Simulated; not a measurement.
Q: Al (fcc (Cu type), Fm-3m) is relaxed with plane-wave PAW r²SCAN. What lattice parameters of the conventional cell result?

A: a = 3.991 Å.

Measured, for comparison: a (Å) 4.018 [static lattice; 0 K; as given in Daniel Mejia-Rodriguez, S. B. Trickey, Physical review. B. (2018), arXiv:1807.09216] against 3.991. The calculation is for a static lattice.

Symmetry was held in the r²SCAN relaxation.

Potentials: the earlier of the program's two PAW sets. The files were generated under PBE; for other functionals the program regenerates the frozen cores, and for LDA and PBEsol the local potential too.
